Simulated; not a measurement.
# Data sheet: Al (DFT)

Al:
Space group Fm-3m (No. 225); a = b = c = 3.9832 Å, α = β = γ = 90.00°

```tsv
atom	site	symmetry	x	y	z
Al	4a	m-3m	0.0000	0.0000	0.0000
```
(The calculation used a cell of 1 atom; values per cell refer to that cell.)

Space group Fm-3m (No. 225), fcc (Cu type); conventional cell a = b = c = 3.983 Å, α = β = γ = 90.00°.

Method: plane-wave PAW LDA. The cell and atoms are relaxed at this level. Other levels are named where they apply.

Cell and energy:

```json
{
 "volume_per_atom": "15.80 Å³",
 "density": "2.84 g/cm³"
}
```

Electronic structure:

```json
{
 "electronic_character": "metallic (no gap)",
 "Density of states at the Fermi level": "0.38 states/eV per atom (mean over ±0.08 eV)"
}
```

Mechanics:

```json
{
  "Bulk modulus (Birch–Murnaghan fit)": "83.0 GPa",
  "Pressure derivative B′": "4.5",
  "Elastic constants (relaxed ions, GPa)": "C11 = 122, C12 = 65.1, C44 = 36.1",
  "mechanical_stability": "stable (all eigenvalues of C positive)",
  "hill_bulk_and_shear_moduli": "84.0 and 32.8 GPa",
  "Young's modulus": "87.0 GPa",
  "Poisson's ratio": "0.33",
  "debye_temperature_from_the_elastic_constants": "452 K"
}
```

Measured values beside these (the calculation is for a static lattice, so differences also hold thermal and zero-point effects unless the basis says static lattice):

| quantity | measured | LDA | basis and source |
|---|---|---|---|
| a (Å) | 4.018 | 3.983 | static lattice; 0 K; static lattice: zero-point anharmonic expansion removed; as given in Daniel Mejia-Rodriguez, S. B. Trickey, Physical review. B. (2018), arXiv:1807.09216 |
| B₀ (GPa) | 80.8 | 83.0 | static lattice; 0 K; corrected for temperature and zero-point phonon effects; as given in H. Levämäki, M. P. J. Punkkinen, K. Kokko et al., Physical Review B (2014), arXiv:1402.3671 |
| C11 (GPa) | 114 | 122 | 0 K or low temperature; 0 K; low-temperature values given for 0 K; zero-point effects included; as given in Changle Li, Song Lu, Levente Vitos, Scripta Materialia (2021), arXiv:2102.01972 |
| C12 (GPa) | 61.9 | 65.1 | 0 K or low temperature; 0 K; low-temperature values given for 0 K; zero-point effects included; as given in Changle Li, Song Lu, Levente Vitos, Scripta Materialia (2021), arXiv:2102.01972 |
| C44 (GPa) | 31.6 | 36.1 | 0 K or low temperature; 0 K; low-temperature values given for 0 K; zero-point effects included; as given in Changle Li, Song Lu, Levente Vitos, Scripta Materialia (2021), arXiv:2102.01972 |

Symmetry was held in the LDA relaxation. As this level gives no gap, shear constants depend on the k-mesh and smearing (Fermi–Dirac, 0.1 eV here).

Potentials: the earlier of the program's two PAW sets. The files were generated under PBE; for other functionals the program regenerates the frozen cores, and for LDA and PBEsol the local potential too.
